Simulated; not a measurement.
**BNHS (quartet): one geometry, many settings at distance B1–S2 = 1.364 Å**

What do other methods and options give for BNHS (quartet) at this geometry, and how long do they take?

Computed with an electronic-structure code, Gaussian basis. Level: the settings change from run to run.

42 further runs of the same task are left out: 5 for a known fault of the program, 1 for a mislabelled method, 29 that didn't finish, 7 set aside as unsound or not needed.

### Step 1. What is computed

The geometry derives from a PBE0/def2-TZVP stationary point (not a proven minimum). One bond is set to the value named and the two fragments are kept rigid.

4 atoms, charge 0, spin multiplicity 4.

Atoms are counted from 1 here; the program's logs count them from 0.

Bond lengths: B1–S2 1.364 Å, S2–N3 1.651 Å, N3–H4 1.029 Å. Angles: B1–S2–N3 108.3°, S2–N3–H4 104.0°.

Geometry (Å):

```xyz
4

B     0.0000   -0.4628    1.2417
S     0.0000    0.3816    0.1705
N     0.0000   -0.5284   -1.2074
H     0.0000    0.1674   -1.9656
```

### Step 2. HF/cc-pVDZ

File in.yaml:

```yaml
crystal:
  periodic: [false, false, false]
  atoms:
    - {symbol: B, position_ang: [0.000000, -0.462788, 1.241750]}
    - {symbol: S, position_ang: [0.000000, 0.381585, 0.170522]}
    - {symbol: N, position_ang: [0.000000, -0.528396, -1.207364]}
    - {symbol: H, position_ang: [0.000000, 0.167415, -1.965555]}
basis:
  gaussian: {orbitals: cc-pVDZ}
magnetization: {spin_polarized: true, initial_magnetization: 3}
hamiltonian: {xc: hf}
scf: {lower_state_search: full}
output: {orbitals: {seedname: orbitals}}
```

On the command line:

```bash
dft run in.yaml --threads 1 --pin off --events-out ev --progress --plain --max-ram 2393MiB
```

Log:

```text
Functional definition: HF
  name "HF"
  cite "Fock, Z. Phys. 61, 126 (1930) doi:10.1007/BF01340294"
  parent pbe
  exchange = exact_x
  correlation = 0
505 factors; integrals over basis functions are off by at most 1.2e-3 eV
mean field evaluation 1: about -12975.5137 eV, gradient 1.5e1 eV
mean field evaluation 2: about -12975.6364 eV, gradient 1.5e1 eV
mean field evaluation 4: about -12978.3588 eV, gradient 4.0e0 eV
mean field evaluation 8: about -12978.7863 eV, gradient 3.6e-1 eV
mean field evaluation 16: about -12978.7910 eV, gradient 2.6e-5 eV
mean field evaluation 32: about -12973.8710 eV, gradient 1.0e0 eV
mean field evaluation 64: about -12978.7910 eV, gradient 2.5e-4 eV
mean field -12978.79100540 eV, -476.9617721081 hartree, gradient 2.6e-5 eV, S^2 3.822714; 4 other end points of the search recorded, 0 dependent functions left out
reference -12978.79100540 eV, -476.9617721081 hartree; 16, 13 occupied and 35, 38 virtual orbitals, 505 factors
Total energy: -12978.79100540 eV, -476.9617721081 hartree
```

Wall time 3.8 s (1 thread of AMD EPYC, shared host).

From the report: ⟨S²⟩ of the determinant 3.823 (pure quartet: 3.75).

### Step 3. CCSD on UHF/6-31G

Edit in.yaml of step 2 so:

```diff
@@ -8,6 +8,6 @@
 basis:
-  gaussian: {orbitals: cc-pVDZ}
+  gaussian: {orbitals: 6-31G}
 magnetization: {spin_polarized: true, initial_magnetization: 3}
-hamiltonian: {xc: hf}
-scf: {lower_state_search: full}
-output: {orbitals: {seedname: orbitals}}
+correlation: {method: ccsd, electrons: all}
+scf: {omitted_lower_state_checks: [cluster_reference]}
+output: {forces: true}
```

The command is unchanged.

Log:

```text
Functional definition: HF
  name "HF"
  cite "Fock, Z. Phys. 61, 126 (1930) doi:10.1007/BF01340294"
  parent pbe
  exchange = exact_x
  correlation = 0
these checks for a lower state are left out or cut short: cluster_reference
431 factors; integrals over basis functions are off by at most 2.2e-4 eV
mean field evaluation 1: about -12971.1451 eV, gradient 1.6e1 eV
mean field evaluation 2: about -12971.3260 eV, gradient 1.6e1 eV
mean field evaluation 4: about -12974.5176 eV, gradient 4.0e0 eV
mean field evaluation 8: about -12974.9478 eV, gradient 3.4e-1 eV
mean field evaluation 16: about -12974.9510 eV, gradient 1.8e-6 eV
mean field -12974.95100652 eV, -476.8206547520 hartree, gradient 1.9e-6 eV, S^2 3.827744; 0 other end points of the search recorded, 0 dependent functions left out
reference -12974.95100652 eV, -476.8206547520 hartree; 16, 13 occupied and 17, 20 virtual orbitals, 431 factors
second order -4.40986941 eV of doubles, -0.00000000 eV of singles
cycle   1  -4.76307153 eV  change   -3.5e-1 eV  update   7.7e-2
cycle   2  -5.02350478 eV  change   -2.6e-1 eV  update   3.3e-2
cycle   3  -5.09990216 eV  change   -7.6e-2 eV  update   1.8e-2
cycle   4  -5.10670513 eV  change   -6.8e-3 eV  update   7.4e-3
cycle   5  -5.10878119 eV  change   -2.1e-3 eV  update   3.0e-3
cycle   6  -5.10986430 eV  change   -1.1e-3 eV  update   1.3e-3
cycle   7  -5.11010765 eV  change   -2.4e-4 eV  update   5.4e-4
cycle   8  -5.11027087 eV  change   -1.6e-4 eV  update   2.3e-4
cycle   9  -5.11025475 eV  change    1.6e-5 eV  update   9.9e-5
cycle  10  -5.11022058 eV  change    3.4e-5 eV  update   3.9e-5
cycle  11  -5.11021926 eV  change    1.3e-6 eV  update   1.8e-5
cycle  12  -5.11021610 eV  change    3.2e-6 eV  update   6.8e-6
cycle  13  -5.11021678 eV  change   -6.8e-7 eV  update   3.2e-6
cycle  14  -5.11021494 eV  change    1.8e-6 eV  update   1.3e-6
cycle  15  -5.11021401 eV  change    9.3e-7 eV  update   5.9e-7
the calculation of the forces begins
Total energy: -12980.06122053 eV, -477.0084516529 hartree
Atom 0 at     0.000000    -0.462788     1.241750 Å, force    -0.000000   -17.305471    23.195356 eV/Å
Atom 1 at     0.000000     0.381585     0.170522 Å, force     0.000000    20.635388   -16.161487 eV/Å
Atom 2 at     0.000000    -0.528396    -1.207364 Å, force    -0.000000    -3.242576    -6.029581 eV/Å
Atom 3 at     0.000000     0.167415    -1.965555 Å, force     0.000000    -0.087341    -1.004288 eV/Å
Dipole moment:    -0.000000     0.355745    -0.153454 e Å
Checks for a lower state left out: cluster_reference
```

Wall time 12 s (1 thread of AMD EPYC, shared host).

From the report: ⟨S²⟩ of the determinant 3.828 (pure quartet: 3.75); correlation -5.1102 eV; T1 0.017; largest double amplitude 0.04.

### Step 4. MP2 on ROHF/cc-pVDZ

File in.yaml:

```yaml
crystal:
  periodic: [false, false, false]
  atoms:
    - {symbol: B, position_ang: [0.000000, -0.462788, 1.241750]}
    - {symbol: S, position_ang: [0.000000, 0.381585, 0.170522]}
    - {symbol: N, position_ang: [0.000000, -0.528396, -1.207364]}
    - {symbol: H, position_ang: [0.000000, 0.167415, -1.965555]}
basis:
  gaussian: {orbitals: cc-pVDZ}
magnetization: {spin_polarized: false, initial_magnetization: 3}
correlation: {method: mp2, electrons: valence}
```

The command is unchanged.

Log:

```text
Functional definition: HF
  name "HF"
  cite "Fock, Z. Phys. 61, 126 (1930) doi:10.1007/BF01340294"
  parent pbe
  exchange = exact_x
  correlation = 0
505 factors; integrals over basis functions are off by at most 1.2e-3 eV
mean field evaluation 1: about -12975.5760 eV, gradient 1.8e1 eV
mean field evaluation 2: about -12975.6940 eV, gradient 1.8e1 eV
mean field evaluation 4: about -12978.1518 eV, gradient 3.7e0 eV
mean field evaluation 8: about -12978.3948 eV, gradient 7.6e-1 eV
mean field evaluation 16: about -12978.4050 eV, gradient 1.9e-6 eV
mean field evaluation 32: about -12978.3860 eV, gradient 6.9e-1 eV
mean field -12978.40498146 eV, -476.9475859897 hartree, gradient 1.9e-6 eV, S^2 3.750000; 3 other end points of the search recorded, 0 dependent functions left out
7 core orbitals not correlated: weight in the atoms' cores, before any rotation towards them, 1.000 or more for the frozen orbitals, at most 0.000 for the correlated occupied ones
reference -12978.40498146 eV, -476.9475859897 hartree; 9, 6 occupied and 35, 38 virtual orbitals, 505 factors
second order -8.33284211 eV of doubles, -0.18199021 eV of singles
Total energy: -12986.91981378 eV, -477.2605003059 hartree
```

Run time: 2.9 s. Hardware: 1 thread of AMD EPYC, shared host.

### Step 5. CCSD(T) on UHF/cc-pVDZ

Edit in.yaml of step 4 so:

```diff
@@ -9,3 +9,5 @@
   gaussian: {orbitals: cc-pVDZ}
-magnetization: {spin_polarized: false, initial_magnetization: 3}
-correlation: {method: mp2, electrons: valence}
+magnetization: {spin_polarized: true, initial_magnetization: 3}
+correlation: {method: ccsd_t, electrons: outside_noble_gas}
+scf: {omitted_lower_state_checks: [cluster_reference]}
+output: {forces: true}
```

Launched as before.

Log:

```text
Functional definition: HF
  name "HF"
  cite "Fock, Z. Phys. 61, 126 (1930) doi:10.1007/BF01340294"
  parent pbe
  exchange = exact_x
  correlation = 0
these checks for a lower state are left out or cut short: cluster_reference
505 factors; integrals over basis functions are off by at most 1.2e-3 eV
mean field evaluation 1: about -12975.5137 eV, gradient 1.5e1 eV
mean field evaluation 2: about -12975.6364 eV, gradient 1.5e1 eV
mean field evaluation 4: about -12978.3588 eV, gradient 4.0e0 eV
mean field evaluation 8: about -12978.7863 eV, gradient 3.6e-1 eV
mean field evaluation 16: about -12978.7910 eV, gradient 5.6e-6 eV
mean field -12978.79100540 eV, -476.9617721081 hartree, gradient 5.6e-6 eV, S^2 3.822714; 0 other end points of the search recorded, 0 dependent functions left out
7 core orbitals not correlated: weight in the atoms' cores, before any rotation towards them, 1.000 or more for the frozen orbitals, at most 0.000 for the correlated occupied ones
reference -12978.79100540 eV, -476.9617721081 hartree; 9, 6 occupied and 35, 38 virtual orbitals, 505 factors
second order -8.12226219 eV of doubles, -0.00000000 eV of singles
cycle   1  -8.66627662 eV  change   -5.4e-1 eV  update   8.0e-2
cycle   2  -8.96102342 eV  change   -2.9e-1 eV  update   3.1e-2
cycle   3  -9.04068077 eV  change   -8.0e-2 eV  update   2.0e-2
cycle   4  -9.04601948 eV  change   -5.3e-3 eV  update   9.2e-3
cycle   5  -9.04787702 eV  change   -1.9e-3 eV  update   3.7e-3
cycle   6  -9.04932297 eV  change   -1.4e-3 eV  update   1.6e-3
cycle   7  -9.04972813 eV  change   -4.1e-4 eV  update   6.8e-4
cycle   8  -9.04980773 eV  change   -8.0e-5 eV  update   2.6e-4
cycle   9  -9.04979237 eV  change    1.5e-5 eV  update   1.0e-4
cycle  10  -9.04979706 eV  change   -4.7e-6 eV  update   4.1e-5
cycle  11  -9.04980308 eV  change   -6.0e-6 eV  update   1.6e-5
cycle  12  -9.04979690 eV  change    6.2e-6 eV  update   6.9e-6
cycle  13  -9.04979675 eV  change    1.5e-7 eV  update   3.7e-6
cycle  14  -9.04979525 eV  change    1.5e-6 eV  update   1.6e-6
cycle  15  -9.04979499 eV  change    2.6e-7 eV  update   8.2e-7
perturbative correction -0.29947907 eV, -0.0110056528 hartree
the calculation of the forces begins
Total energy: -12988.14027947 eV, -477.3053515928 hartree
Atom 0 at     0.000000    -0.462788     1.241750 Å, force    -0.000000   -16.453946    21.846528 eV/Å
Atom 1 at     0.000000     0.381585     0.170522 Å, force     0.000000    18.122352   -18.294977 eV/Å
Atom 2 at     0.000000    -0.528396    -1.207364 Å, force     0.000000    -2.031889    -2.994113 eV/Å
Atom 3 at     0.000000     0.167415    -1.965555 Å, force     0.000000     0.363484    -0.557438 eV/Å
Dipole moment:     0.000000     0.329130    -0.195169 e Å
Checks for a lower state left out: cluster_reference
```

Run time: 20 s. Hardware: 1 thread of AMD EPYC, shared host.

From the report: ⟨S²⟩ of the determinant 3.823 (pure quartet: 3.75); correlation -9.3493 eV; T1 0.025; largest double amplitude 0.04.

### Step 6. MP2 on ROHF/cc-pVDZ

Edit in.yaml of step 5 so:

```diff
@@ -9,5 +9,4 @@
   gaussian: {orbitals: cc-pVDZ}
-magnetization: {spin_polarized: true, initial_magnetization: 3}
-correlation: {method: ccsd_t, electrons: outside_noble_gas}
-scf: {omitted_lower_state_checks: [cluster_reference]}
+magnetization: {spin_polarized: false, initial_magnetization: 3}
+correlation: {method: mp2, electrons: outside_noble_gas}
 output: {forces: true}
```

Same command.

Log:

```text
Functional definition: HF
  name "HF"
  cite "Fock, Z. Phys. 61, 126 (1930) doi:10.1007/BF01340294"
  parent pbe
  exchange = exact_x
  correlation = 0
505 factors; integrals over basis functions are off by at most 1.2e-3 eV
mean field evaluation 1: about -12975.5760 eV, gradient 1.8e1 eV
mean field evaluation 2: about -12975.6940 eV, gradient 1.8e1 eV
mean field evaluation 4: about -12978.1518 eV, gradient 3.7e0 eV
mean field evaluation 8: about -12978.3948 eV, gradient 7.6e-1 eV
mean field evaluation 16: about -12978.4050 eV, gradient 1.9e-6 eV
mean field evaluation 32: about -12978.3860 eV, gradient 6.9e-1 eV
mean field -12978.40498146 eV, -476.9475859897 hartree, gradient 1.9e-6 eV, S^2 3.750000; 3 other end points of the search recorded, 0 dependent functions left out
7 core orbitals not correlated: weight in the atoms' cores, before any rotation towards them, 1.000 or more for the frozen orbitals, at most 0.000 for the correlated occupied ones
reference -12978.40498146 eV, -476.9475859897 hartree; 9, 6 occupied and 35, 38 virtual orbitals, 505 factors
second order -8.33284211 eV of doubles, -0.18199021 eV of singles
the calculation of the forces begins
Total energy: -12986.91981378 eV, -477.2605003059 hartree
Atom 0 at     0.000000    -0.462788     1.241750 Å, force    -0.000000   -16.256893    21.466421 eV/Å
Atom 1 at     0.000000     0.381585     0.170522 Å, force     0.000000    17.839763   -18.153357 eV/Å
Atom 2 at     0.000000    -0.528396    -1.207364 Å, force    -0.000000    -1.814370    -2.884063 eV/Å
Atom 3 at     0.000000     0.167415    -1.965555 Å, force     0.000000     0.231500    -0.429001 eV/Å
Dipole moment:    -0.000000     0.318229    -0.182039 e Å
```

Run time: 5.5 s. Hardware: 1 thread of AMD EPYC, shared host.

### Step 7. BCCD on UHF/cc-pVDZ

Edit in.yaml of step 6 so:

```diff
@@ -8,5 +8,5 @@
 basis:
-  gaussian: {orbitals: cc-pVDZ}
-magnetization: {spin_polarized: false, initial_magnetization: 3}
-correlation: {method: mp2, electrons: outside_noble_gas}
-output: {forces: true}
+  gaussian: {orbitals: cc-pVDZ, point_charges: [{charge: -1.00, position_ang: [4.016, -0.297, 0.948]}]}
+magnetization: {spin_polarized: true, initial_magnetization: 3}
+correlation: {method: bccd, electrons: valence}
+accuracy: high
```

Launched as before.

Log:

```text
Functional definition: HF
  name "HF"
  cite "Fock, Z. Phys. 61, 126 (1930) doi:10.1007/BF01340294"
  parent pbe
  exchange = exact_x
  correlation = 0
1119 factors; integrals over basis functions are off by at most 3.6e-9 eV
mean field evaluation 1: about -12975.5083 eV, gradient 1.6e1 eV
mean field evaluation 2: about -12975.6241 eV, gradient 1.6e1 eV
mean field evaluation 4: about -12978.4284 eV, gradient 4.1e0 eV
mean field evaluation 8: about -12978.8773 eV, gradient 3.5e-1 eV
mean field evaluation 16: about -12978.8818 eV, gradient 1.5e-8 eV
mean field evaluation 32: about -12975.7722 eV, gradient 4.7e0 eV
mean field evaluation 64: about -12976.6021 eV, gradient 3.2e-2 eV
mean field evaluation 96: about -12975.3109 eV, gradient 5.2e-1 eV
mean field -12978.88181138 eV, -476.9651091663 hartree, gradient 2.4e-8 eV, S^2 3.820872; 2 other end points of the search recorded, 0 dependent functions left out
determinant -12978.88181138 eV, -476.9651091663 hartree, with singles and doubles -12987.93623191 eV, -477.2978529833 hartree
determinant -12976.60211626 eV, -476.8813319156 hartree, with singles and doubles -12985.76263352 eV, -477.2179747159 hartree
determinant -12975.46290934 eV, -476.8394668337 hartree, with singles and doubles -12984.56688160 eV, -477.1740316431 hartree
7 core orbitals not correlated: weight in the atoms' cores, before any rotation towards them, 1.000 or more for the frozen orbitals, at most 0.000 for the correlated occupied ones
reference -12978.88181138 eV, -476.9651091663 hartree; 9, 6 occupied and 35, 38 virtual orbitals, 1119 factors
second order -8.12819029 eV of doubles, -0.00000000 eV of singles
cycle   1  -9.02566590 eV  change    2.9e-2 eV  update   8.4e-3
cycle   2  -9.03089537 eV  change   -5.2e-3 eV  update   2.6e-3
cycle   3  -9.02893113 eV  change    2.0e-3 eV  update   1.9e-3
cycle   4  -9.02780618 eV  change    1.1e-3 eV  update   1.1e-3
cycle   5  -9.02845651 eV  change   -6.5e-4 eV  update   4.4e-4
cycle   6  -9.02845470 eV  change    1.8e-6 eV  update   2.2e-4
cycle   7  -9.02843108 eV  change    2.4e-5 eV  update   9.1e-5
cycle   8  -9.02842909 eV  change    2.0e-6 eV  update   4.9e-5
cycle   9  -9.02842424 eV  change    4.9e-6 eV  update   3.1e-5
cycle  10  -9.02841747 eV  change    6.8e-6 eV  update   2.1e-5
cycle  11  -9.02841830 eV  change   -8.4e-7 eV  update   1.3e-5
cycle  12  -9.02841854 eV  change   -2.4e-7 eV  update   6.1e-6
cycle  13  -9.02841979 eV  change   -1.3e-6 eV  update   2.8e-6
cycle  14  -9.02842097 eV  change   -1.2e-6 eV  update   1.3e-6
cycle  15  -9.02842111 eV  change   -1.4e-7 eV  update   5.7e-7
cycle  16  -9.02842110 eV  change    9.7e-9 eV  update   2.9e-7
cycle  17  -9.02842113 eV  change   -2.4e-8 eV  update   1.4e-7
cycle  18  -9.02842107 eV  change    5.6e-8 eV  update   7.0e-8
cycle  19  -9.02842106 eV  change    6.2e-9 eV  update   4.2e-8
cycle  20  -9.02842104 eV  change    2.5e-8 eV  update   2.9e-8
cycle  21  -9.02842116 eV  change   -1.2e-7 eV  update   1.1e-7
cycle  22  -9.02842116 eV  change    2.5e-9 eV  update   3.4e-8
cycle  23  -9.02842117 eV  change   -1.4e-8 eV  update   1.3e-8
cycle  24  -9.02842117 eV  change   -1.2e-9 eV  update   6.8e-9
cycle  25  -9.02842118 eV  change   -2.3e-9 eV  update   3.4e-9
cycle  26  -9.02842118 eV  change  -3.0e-11 eV  update   1.7e-9
Total energy: -12987.91023256 eV, -477.2968975249 hartree
```

It took 28 s on 1 thread of AMD EPYC, shared host; peak memory 0.29 GiB.

From the report: ⟨S²⟩ of the determinant 3.821 (pure quartet: 3.75); correlation -9.0284 eV; largest double amplitude 0.03.

### Step 8. CCSD(T) on ROHF/cc-pVDZ

File in.yaml:

```yaml
crystal:
  periodic: [false, false, false]
  atoms:
    - {symbol: B, position_ang: [0.000000, -0.462788, 1.241750]}
    - {symbol: S, position_ang: [0.000000, 0.381585, 0.170522]}
    - {symbol: N, position_ang: [0.000000, -0.528396, -1.207364]}
    - {symbol: H, position_ang: [0.000000, 0.167415, -1.965555]}
basis:
  gaussian: {orbitals: cc-pVDZ}
magnetization: {spin_polarized: false, initial_magnetization: 3}
correlation: {method: ccsd_t, electrons: outside_noble_gas}
scf: {lower_state_search: off}
```

The command is unchanged.

Log:

```text
Functional definition: HF
  name "HF"
  cite "Fock, Z. Phys. 61, 126 (1930) doi:10.1007/BF01340294"
  parent pbe
  exchange = exact_x
  correlation = 0
these checks for a lower state are left out or cut short: stability, starts, cluster_reference, orbital_swaps, neighbouring_geometries, increment
505 factors; integrals over basis functions are off by at most 1.2e-3 eV
mean field evaluation 1: about -12975.5760 eV, gradient 1.8e1 eV
mean field evaluation 2: about -12975.6940 eV, gradient 1.8e1 eV
mean field evaluation 4: about -12978.1518 eV, gradient 3.7e0 eV
mean field evaluation 8: about -12978.3948 eV, gradient 7.6e-1 eV
mean field evaluation 16: about -12978.4050 eV, gradient 1.9e-6 eV
mean field -12978.40498146 eV, -476.9475859897 hartree, gradient 1.9e-6 eV, S^2 3.750000; 0 other end points of the search recorded, 0 dependent functions left out
7 core orbitals not correlated: weight in the atoms' cores, before any rotation towards them, 1.000 or more for the frozen orbitals, at most 0.000 for the correlated occupied ones
reference -12978.40498146 eV, -476.9475859897 hartree; 9, 6 occupied and 35, 38 virtual orbitals, 505 factors
second order -8.33284211 eV of doubles, -0.18199021 eV of singles
cycle   1  -9.01069651 eV  change   -4.9e-1 eV  update   8.8e-2
cycle   2  -9.32094494 eV  change   -3.1e-1 eV  update   3.5e-2
cycle   3  -9.41843633 eV  change   -9.7e-2 eV  update   2.4e-2
cycle   4  -9.42001343 eV  change   -1.6e-3 eV  update   1.1e-2
cycle   5  -9.42196528 eV  change   -2.0e-3 eV  update   4.3e-3
cycle   6  -9.42321461 eV  change   -1.2e-3 eV  update   1.8e-3
cycle   7  -9.42378508 eV  change   -5.7e-4 eV  update   7.3e-4
cycle   8  -9.42395287 eV  change   -1.7e-4 eV  update   2.4e-4
cycle   9  -9.42394382 eV  change    9.0e-6 eV  update   8.7e-5
cycle  10  -9.42394351 eV  change    3.2e-7 eV  update   3.4e-5
cycle  11  -9.42395208 eV  change   -8.6e-6 eV  update   1.5e-5
perturbative correction -0.31218314 eV, -0.0114725187 hartree
Total energy: -12988.14111668 eV, -477.3053823597 hartree
Checks for a lower state left out: stability, starts, cluster_reference, orbital_swaps, neighbouring_geometries, increment
```

Run time: 6 s. Hardware: 1 thread of AMD EPYC, shared host.

From the report: correlation -9.7361 eV; T1 0.037; largest double amplitude 0.05.

(Continued in part 2 of 2.)
